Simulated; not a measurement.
According to DFT-PBE with PAW potentials, AuI in the tetragonal phase (P4_2/ncm; Au on 4c, I on 4e) relaxes to a = 4.605 Å, c = 14.746 Å. Au has 2 nearest neighbours from 2.62 Å (linear); I has 2 nearest neighbours from 2.62 Å (bent). Its formation energy from the elements is -0.072 eV/atom, with no fitted shifts.

It is gapped at this level: 2.09 eV (smallest direct gap 2.11 eV). The valence maximum lies at Γ and the conduction minimum on the Γ–X line, 92 % of the way from Γ (4 equivalent valleys).

Measured, for comparison: ΔH_f (eV/atom) 0.01 [room temperature; 298 K; as given in Amanda Wang, Ryan Kingsbury, Matthew McDermott et al., Scientific Reports (2021), doi:10.1038/s41598-021-94550-5] against -0.07. The calculation is for a static lattice.

The first step of the workflow began from a Materials Project structure, measured or hypothetical; the Crystallography Open Database files this formula in space group No. 138, but the cells were not matched. Its standing as an ambient phase is unchecked. Symmetry was held in the PBE relaxation; whether a distortion lowers the energy is not shown. The volume lies over 15 % above that of the usual cell of this phase: another minimum, or an error of the functional. A crystal of weakly bound layers computed without a dispersion correction: the cell and the soft elastic constants depend strongly on that. The references are the lowest solids computed at this level, not always the standard phases. Scalar-relativistic: spin–orbit coupling is off unless named, which matters more the heavier the elements.

Potentials: the later of the program's two PAW sets.
